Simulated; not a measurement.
# AlH₂+ (triplet): correlated methods under varied settings at distance Al1–H2 = 4.586 Å

What do other methods and options give for AlH₂+ (triplet) at this geometry, and how long do they take?

Program: an electronic-structure code, Gaussian basis. Level of theory: the settings change from run to run. These are calculated values, not measurements.

19 further runs of the same task are left out: 4 for a known fault of the program, 9 that didn't finish, 6 set aside as unsound or not needed.

## (1) The geometry

The geometry derives from a PBE0/def2-TZVP stationary point (not a proven minimum). One bond is set to the value named and the two fragments are kept rigid.

3 atoms, charge 1, spin multiplicity 3.

Atoms are counted from 1 here; the program's logs count them from 0.

Bond lengths: Al1–H3 1.722 Å.

## (2) BCCD(T) on ROHF/def2-mTZVP

Contents of in.yaml:

```yaml
crystal:
  periodic: [false, false, false]
  atoms:
    - {symbol: Al, position_ang: [0.000000, -0.051996, -0.186981]}
    - {symbol: H, position_ang: [0.000000, 2.343457, 3.723672]}
    - {symbol: H, position_ang: [0.000000, -0.951575, 1.281610]}
basis:
  gaussian: {orbitals: def2-mTZVP}
total_charge: 1
magnetization: {spin_polarized: false, initial_magnetization: 2}
correlation: {method: bccd_t, electrons: outside_noble_gas}
output: {forces: true}
```

The run is started by

```
$ dft run in.yaml --threads 1 --pin off --events-out ev --progress --plain --max-ram 2393MiB
```

Output:

```text
Functional definition: HF
  name "HF"
  cite "Fock, Z. Phys. 61, 126 (1930) doi:10.1007/BF01340294"
  parent pbe
  exchange = exact_x
  correlation = 0
266 factors; integrals over basis functions are off by at most 4.7e-4 eV
mean field evaluation 1: about -6603.0003 eV, gradient 6.3e0 eV
mean field evaluation 2: about -6603.0004 eV, gradient 6.3e0 eV
mean field evaluation 4: about -6603.5520 eV, gradient 1.3e0 eV
mean field evaluation 8: about -6603.6276 eV, gradient 1.8e-1 eV
mean field evaluation 16: about -6603.5083 eV, gradient 2.0e0 eV
mean field -6603.62895797 eV, -242.6788881048 hartree, gradient 1.8e-6 eV, S^2 2.000000; 0 other end points of the search recorded, 0 dependent functions left out
5 core orbitals not correlated: weight in the atoms' cores, before any rotation towards them, 1.000 or more for the frozen orbitals, at most 0.000 for the correlated occupied ones
reference -6603.62895797 eV, -242.6788881048 hartree; 3, 1 occupied and 20, 22 virtual orbitals, 266 factors
second order -0.65967129 eV of doubles, -0.05483452 eV of singles
cycle   1  -0.95273179 eV  change   -2.4e-1 eV  update   5.9e-2
cycle   2  -1.12734927 eV  change   -1.7e-1 eV  update   3.8e-2
cycle   3  -1.15017787 eV  change   -2.3e-2 eV  update   1.9e-2
cycle   4  -1.16415303 eV  change   -1.4e-2 eV  update   6.8e-3
cycle   5  -1.15259961 eV  change    1.2e-2 eV  update   2.1e-3
cycle   6  -1.15494131 eV  change   -2.3e-3 eV  update   9.7e-4
cycle   7  -1.15519790 eV  change   -2.6e-4 eV  update   3.9e-4
cycle   8  -1.15484774 eV  change    3.5e-4 eV  update   8.7e-5
cycle   9  -1.15487358 eV  change   -2.6e-5 eV  update   2.6e-5
cycle  10  -1.15485687 eV  change    1.7e-5 eV  update   7.2e-6
cycle  11  -1.15485474 eV  change    2.1e-6 eV  update   1.4e-6
perturbative correction -0.01206680 eV, -0.0004434467 hartree
the calculation of the forces begins
mean field evaluation 32: about -6603.6290 eV, gradient 1.8e-6 eV
Total energy: -6604.79587951 eV, -242.7217716806 hartree
Atom 0 at     0.000000    -0.051996    -0.186981 Å, force     0.000000    -0.259323     0.431287 eV/Å
Atom 1 at     0.000000     2.343457     3.723672 Å, force     0.000000    -0.001144    -0.003014 eV/Å
Atom 2 at     0.000000    -0.951575     1.281610 Å, force    -0.000000     0.260468    -0.428273 eV/Å
Dipole moment:    -0.000000    -0.106609    -0.339246 e Å
```

Run time: 0.93 s. Hardware: 1 thread of Intel Xeon Platinum 8259CL at 2.50GHz, shared host.

From the report: correlation -1.1669 eV; largest double amplitude 0.10.

## (3) CASSCF(4,7)/cc-pVDZ

in.yaml, as its differences from that of step 2:

```diff
@@ -7,6 +7,6 @@
 basis:
-  gaussian: {orbitals: def2-mTZVP}
+  gaussian: {orbitals: cc-pVDZ, fitting: {mean_field: def2-universal-jkfit}}
 total_charge: 1
 magnetization: {spin_polarized: false, initial_magnetization: 2}
-correlation: {method: bccd_t, electrons: outside_noble_gas}
-output: {forces: true}
+correlation: {active_space: {window: {electrons: 4, orbitals: 7}}}
+scf: {lower_state_search: off}
```

Launched as before.

Output:

```text
Functional definition: HF
  name "HF"
  cite "Fock, Z. Phys. 61, 126 (1930) doi:10.1007/BF01340294"
  parent pbe
  exchange = exact_x
  correlation = 0
these checks for a lower state are left out or cut short: stability, starts, cluster_reference, orbital_swaps, neighbouring_geometries, increment
164 factors; integrals over basis functions are off by at most 7.2e-1 eV
mean field evaluation 1: about -6603.0669 eV, gradient 5.7e0 eV
mean field evaluation 2: about -6603.5201 eV, gradient 1.8e0 eV
mean field evaluation 4: about -6603.5990 eV, gradient 9.0e-1 eV
mean field evaluation 8: about -6603.6428 eV, gradient 1.2e-6 eV
mean field -6603.64276144 eV, -242.6793953729 hartree, gradient 1.2e-6 eV, S^2 2.000000; 0 other end points of the search recorded, 0 dependent functions left out
reference -6603.64276144 eV, -242.6793953729 hartree; 8, 6 occupied and 20, 22 virtual orbitals, 164 factors
state -6604.68844506 eV, -242.7178235374 hartree
Total energy: -6604.68844506 eV, -242.7178235374 hartree
Checks for a lower state left out: stability, starts, cluster_reference, orbital_swaps, neighbouring_geometries, increment
```

Wall time 0.39 s (1 thread of Intel Xeon Platinum 8259CL at 2.50GHz, shared host).

From the report: 441 determinants; active occupations 1.93, 1.00, 0.99, 0.04, 0.02, 0.02, 0.00.

## (4) BCCD(T) on ROHF/STO-3G

Contents of in.yaml:

```yaml
crystal:
  periodic: [false, false, false]
  atoms:
    - {symbol: Al, position_ang: [0.000000, -0.051996, -0.186981]}
    - {symbol: H, position_ang: [0.000000, 2.343457, 3.723672]}
    - {symbol: H, position_ang: [0.000000, -0.951575, 1.281610]}
basis:
  gaussian: {orbitals: STO-3G}
total_charge: 1
magnetization: {spin_polarized: false, initial_magnetization: 2}
correlation: {method: bccd_t, electrons: outside_noble_gas}
output: {forces: true}
```

The command is unchanged.

Output:

```text
Functional definition: HF
  name "HF"
  cite "Fock, Z. Phys. 61, 126 (1930) doi:10.1007/BF01340294"
  parent pbe
  exchange = exact_x
  correlation = 0
111 factors; integrals over basis functions are off by at most 1.5e-5 eV
mean field evaluation 1: about -6525.5270 eV, gradient 6.4e0 eV
mean field evaluation 2: about -6525.5281 eV, gradient 6.4e0 eV
mean field evaluation 4: about -6525.9245 eV, gradient 5.4e-1 eV
mean field evaluation 8: about -6525.9606 eV, gradient 8.4e-2 eV
mean field evaluation 16: about -6525.8734 eV, gradient 2.1e0 eV
mean field evaluation 32: about -6525.9607 eV, gradient 9.1e-7 eV
mean field -6525.96069517 eV, -239.8246320924 hartree, gradient 9.1e-7 eV, S^2 2.000000; 1 other end points of the search recorded, 0 dependent functions left out
5 core orbitals not correlated: weight in the atoms' cores, before any rotation towards them, 1.000 or more for the frozen orbitals, at most 0.000 for the correlated occupied ones
reference -6525.96069517 eV, -239.8246320924 hartree; 3, 1 occupied and 3, 5 virtual orbitals, 111 factors
second order -0.58730089 eV of doubles, -0.11585374 eV of singles
cycle   1  -1.02460962 eV  change   -3.2e-1 eV  update   6.4e-2
cycle   2  -1.22098222 eV  change   -2.0e-1 eV  update   3.5e-2
cycle   3  -1.24372987 eV  change   -2.3e-2 eV  update   1.6e-2
cycle   4  -1.25534131 eV  change   -1.2e-2 eV  update   5.4e-3
cycle   5  -1.24671943 eV  change    8.6e-3 eV  update   1.8e-3
cycle   6  -1.24894228 eV  change   -2.2e-3 eV  update   9.4e-4
cycle   7  -1.24809677 eV  change    8.5e-4 eV  update   1.7e-4
cycle   8  -1.24806872 eV  change    2.8e-5 eV  update   5.0e-5
cycle   9  -1.24803354 eV  change    3.5e-5 eV  update   1.2e-5
cycle  10  -1.24803836 eV  change   -4.8e-6 eV  update   2.4e-6
cycle  11  -1.24803894 eV  change   -5.8e-7 eV  update   2.6e-7
perturbative correction -0.00621436 eV, -0.0002283737 hartree
the calculation of the forces begins
Total energy: -6527.21494848 eV, -239.8707250513 hartree
Atom 0 at     0.000000    -0.051996    -0.186981 Å, force    -0.000000    -0.610301     0.996839 eV/Å
Atom 1 at     0.000000     2.343457     3.723672 Å, force    -0.000000     0.000051    -0.000099 eV/Å
Atom 2 at     0.000000    -0.951575     1.281610 Å, force    -0.000000     0.610251    -0.996740 eV/Å
Dipole moment:    -0.000000    -0.076843    -0.395909 e Å
```

Wall time 0.3 s (1 thread of Intel Xeon Platinum 8259CL at 2.50GHz, shared host).

From the report: correlation -1.2543 eV; largest double amplitude 0.13.

## (5) BCCD(T) on ROHF/6-31++G**

in.yaml, as its differences from that of step 4:

```diff
@@ -7,6 +7,6 @@
 basis:
-  gaussian: {orbitals: STO-3G}
+  gaussian: {orbitals: "6-31++G**"}
 total_charge: 1
 magnetization: {spin_polarized: false, initial_magnetization: 2}
-correlation: {method: bccd_t, electrons: outside_noble_gas}
-output: {forces: true}
+correlation: {method: bccd_t, electrons: valence}
+scf: {lower_state_search: full}
```

Launched as before.

Output:

```text
Functional definition: HF
  name "HF"
  cite "Fock, Z. Phys. 61, 126 (1930) doi:10.1007/BF01340294"
  parent pbe
  exchange = exact_x
  correlation = 0
293 factors; integrals over basis functions are off by at most 1.0e-3 eV
mean field evaluation 1: about -6602.5528 eV, gradient 6.1e0 eV
mean field evaluation 2: about -6602.5537 eV, gradient 6.1e0 eV
mean field evaluation 4: about -6603.1492 eV, gradient 1.3e0 eV
mean field evaluation 8: about -6603.2394 eV, gradient 2.1e-1 eV
mean field evaluation 16: about -6603.1877 eV, gradient 1.0e0 eV
mean field evaluation 32: about -6603.2404 eV, gradient 2.0e-2 eV
mean field evaluation 64: about -6603.1107 eV, gradient 2.5e0 eV
mean field -6603.24041568 eV, -242.6646094392 hartree, gradient 1.2e-6 eV, S^2 2.000000; 4 other end points of the search recorded, 0 dependent functions left out
5 core orbitals not correlated: weight in the atoms' cores, before any rotation towards them, 1.000 or more for the frozen orbitals, at most 0.000 for the correlated occupied ones
reference -6603.24041568 eV, -242.6646094392 hartree; 3, 1 occupied and 27, 29 virtual orbitals, 293 factors
second order -0.79908867 eV of doubles, -0.05146078 eV of singles
cycle   1  -1.08357446 eV  change   -2.3e-1 eV  update   5.4e-2
cycle   2  -1.23288857 eV  change   -1.5e-1 eV  update   3.5e-2
cycle   3  -1.25361100 eV  change   -2.1e-2 eV  update   1.8e-2
cycle   4  -1.26178287 eV  change   -8.2e-3 eV  update   6.3e-3
cycle   5  -1.25554972 eV  change    6.2e-3 eV  update   1.9e-3
cycle   6  -1.25677709 eV  change   -1.2e-3 eV  update   6.2e-4
cycle   7  -1.25619025 eV  change    5.9e-4 eV  update   2.4e-4
cycle   8  -1.25608254 eV  change    1.1e-4 eV  update   7.6e-5
cycle   9  -1.25606176 eV  change    2.1e-5 eV  update   2.1e-5
cycle  10  -1.25606298 eV  change   -1.2e-6 eV  update   6.3e-6
cycle  11  -1.25606123 eV  change    1.8e-6 eV  update   1.4e-6
perturbative correction -0.01422806 eV, -0.0005228714 hartree
Total energy: -6604.51070496 eV, -242.7112917093 hartree
```

Wall time 0.78 s (1 thread of Intel Xeon Platinum 8259CL at 2.50GHz, shared host).

From the report: correlation -1.2703 eV; largest double amplitude 0.07.

## (6) CCSD(T) on UHF/cc-pVTZ

Contents of in.yaml:

```yaml
crystal:
  periodic: [false, false, false]
  atoms:
    - {symbol: Al, position_ang: [0.000000, -0.051996, -0.186981]}
    - {symbol: H, position_ang: [0.000000, 2.343457, 3.723672]}
    - {symbol: H, position_ang: [0.000000, -0.951575, 1.281610]}
basis:
  gaussian: {orbitals: cc-pVTZ}
total_charge: 1
magnetization: {spin_polarized: true, initial_magnetization: 2}
correlation: {method: ccsd_t, electrons: outside_noble_gas, diis_vectors: 1}
```

Launched as before.

Output:

```text
Functional definition: HF
  name "HF"
  cite "Fock, Z. Phys. 61, 126 (1930) doi:10.1007/BF01340294"
  parent pbe
  exchange = exact_x
  correlation = 0
357 factors; integrals over basis functions are off by at most 9.0e-4 eV
mean field evaluation 1: about -6603.3050 eV, gradient 6.4e0 eV
mean field evaluation 2: about -6603.3058 eV, gradient 6.4e0 eV
mean field evaluation 4: about -6604.0111 eV, gradient 8.9e-1 eV
mean field evaluation 8: about -6604.0297 eV, gradient 1.4e-3 eV
mean field evaluation 16: about -6604.0297 eV, gradient 3.5e-6 eV
mean field -6604.02973346 eV, -242.6936163327 hartree, gradient 3.5e-6 eV, S^2 2.045666; 0 other end points of the search recorded, 0 dependent functions left out
5 core orbitals not correlated: weight in the atoms' cores, before any rotation towards them, 1.000 or more for the frozen orbitals, at most 0.000 for the correlated occupied ones
reference -6604.02973346 eV, -242.6936163327 hartree; 3, 1 occupied and 54, 56 virtual orbitals, 357 factors
second order -0.88941344 eV of doubles, -0.00000000 eV of singles
cycle   1  -1.09595017 eV  change   -2.1e-1 eV  update   5.0e-2
cycle   2  -1.25058580 eV  change   -1.5e-1 eV  update   2.7e-2
cycle   3  -1.26681879 eV  change   -1.6e-2 eV  update   8.3e-3
cycle   4  -1.27020252 eV  change   -3.4e-3 eV  update   3.5e-3
cycle   5  -1.26901892 eV  change    1.2e-3 eV  update   1.3e-3
cycle   6  -1.26811589 eV  change    9.0e-4 eV  update   7.7e-4
cycle   7  -1.26780894 eV  change    3.1e-4 eV  update   3.9e-4
cycle   8  -1.26763047 eV  change    1.8e-4 eV  update   2.1e-4
cycle   9  -1.26757151 eV  change    5.9e-5 eV  update   9.5e-5
cycle  10  -1.26752488 eV  change    4.7e-5 eV  update   5.5e-5
cycle  11  -1.26750127 eV  change    2.4e-5 eV  update   3.3e-5
cycle  12  -1.26748115 eV  change    2.0e-5 eV  update   2.3e-5
cycle  13  -1.26747563 eV  change    5.5e-6 eV  update   1.3e-5
cycle  14  -1.26747610 eV  change   -4.7e-7 eV  update   7.4e-6
cycle  15  -1.26747886 eV  change   -2.8e-6 eV  update   3.7e-6
cycle  16  -1.26748171 eV  change   -2.8e-6 eV  update   2.2e-6
cycle  17  -1.26748324 eV  change   -1.5e-6 eV  update   1.4e-6
perturbative correction -0.01658715 eV, -0.0006095664 hartree
Total energy: -6605.31380385 eV, -242.7408050489 hartree
```

Run time: 1.1 s. Hardware: 1 thread of Intel Xeon Platinum 8259CL at 2.50GHz, shared host.

From the report: ⟨S²⟩ of the determinant 2.046 (pure triplet: 2.00); correlation -1.2841 eV; T1 0.023; largest double amplitude 0.09.

## (7) CCSD(T) on UHF/pcseg-2

in.yaml, as its differences from that of step 6:

```diff
@@ -7,5 +7,6 @@
 basis:
-  gaussian: {orbitals: cc-pVTZ}
+  gaussian: {orbitals: pcseg-2}
 total_charge: 1
 magnetization: {spin_polarized: true, initial_magnetization: 2}
-correlation: {method: ccsd_t, electrons: outside_noble_gas, diis_vectors: 1}
+correlation: {method: ccsd_t, electrons: outside_noble_gas}
+output: {forces: true}
```

Same command.

Output:

```text
Functional definition: HF
  name "HF"
  cite "Fock, Z. Phys. 61, 126 (1930) doi:10.1007/BF01340294"
  parent pbe
  exchange = exact_x
  correlation = 0
367 factors; integrals over basis functions are off by at most 3.8e-4 eV
mean field evaluation 1: about -6603.0564 eV, gradient 7.0e0 eV
mean field evaluation 2: about -6603.0564 eV, gradient 7.0e0 eV
mean field evaluation 4: about -6603.7930 eV, gradient 1.0e0 eV
mean field evaluation 8: about -6603.8184 eV, gradient 1.0e-3 eV
mean field evaluation 16: about -6603.8184 eV, gradient 4.4e-6 eV
mean field -6603.81837258 eV, -242.6858489635 hartree, gradient 4.4e-6 eV, S^2 2.045306; 0 other end points of the search recorded, 0 dependent functions left out
5 core orbitals not correlated: weight in the atoms' cores, before any rotation towards them, 1.000 or more for the frozen orbitals, at most 0.000 for the correlated occupied ones
reference -6603.81837258 eV, -242.6858489635 hartree; 3, 1 occupied and 54, 56 virtual orbitals, 367 factors
second order -0.87019678 eV of doubles, -0.00000000 eV of singles
cycle   1  -1.06782615 eV  change   -2.0e-1 eV  update   5.0e-2
cycle   2  -1.22075044 eV  change   -1.5e-1 eV  update   2.7e-2
cycle   3  -1.23315880 eV  change   -1.2e-2 eV  update   8.1e-3
cycle   4  -1.23644707 eV  change   -3.3e-3 eV  update   2.1e-3
cycle   5  -1.23634300 eV  change    1.0e-4 eV  update   1.0e-3
cycle   6  -1.23639798 eV  change   -5.5e-5 eV  update   4.6e-4
cycle   7  -1.23659077 eV  change   -1.9e-4 eV  update   1.6e-4
cycle   8  -1.23648848 eV  change    1.0e-4 eV  update   4.4e-5
cycle   9  -1.23649523 eV  change   -6.7e-6 eV  update   1.4e-5
cycle  10  -1.23649800 eV  change   -2.8e-6 eV  update   2.8e-6
cycle  11  -1.23649864 eV  change   -6.4e-7 eV  update   7.9e-7
perturbative correction -0.01502238 eV, -0.0005520624 hartree
the calculation of the forces begins
Total energy: -6605.06989360 eV, -242.7318415128 hartree
Atom 0 at     0.000000    -0.051996    -0.186981 Å, force     0.000000    -0.467572     0.777074 eV/Å
Atom 1 at     0.000000     2.343457     3.723672 Å, force    -0.000000    -0.003058    -0.006019 eV/Å
Atom 2 at     0.000000    -0.951575     1.281610 Å, force    -0.000000     0.470630    -0.771055 eV/Å
Dipole moment:     0.000000    -0.090052    -0.348793 e Å
```

Wall time 3.2 s (1 thread of Intel Xeon Platinum 8259CL at 2.50GHz, shared host).

From the report: ⟨S²⟩ of the determinant 2.045 (pure triplet: 2.00); correlation -1.2515 eV; T1 0.023; largest double amplitude 0.08.

## (8) The runs in one table

Where basis and cores are those of an earlier FCI/cc-pVTZ run (-6605.3196 eV), and the state is the same kind, the miss against it is given.

```csv
level,correlated,functions,energy (eV),from FCI (meV),time
BCCD(T) on ROHF/def2-mTZVP,outside noble gas,28,-6604.7959,,0.93 s
"CASSCF(4,7)/cc-pVDZ",,28,-6604.6884,,0.39 s
BCCD(T) on ROHF/STO-3G,outside noble gas,11,-6527.2149,,0.3 s
BCCD(T) on ROHF/6-31++G**,valence,35,-6604.5107,,0.78 s
CCSD(T) on UHF/cc-pVTZ,outside noble gas,62,-6605.3138,5.8,1.1 s
CCSD(T) on UHF/pcseg-2,outside noble gas,62,-6605.0699,,3.2 s
```

## (9) What came out

| quantity | value |
| --- | --- |
| runs | 6 |
| quickest | BCCD(T) on ROHF/STO-3G, 0.3 s |
| slowest | CCSD(T) on UHF/pcseg-2, 3.2 s |

Total energies in different bases, with other cores or another treatment of relativity can't be set against each other. CCSD(T) on UHF/pcseg-2 took 11 times as long as BCCD(T) on ROHF/STO-3G; the jobs differ in more than the method.
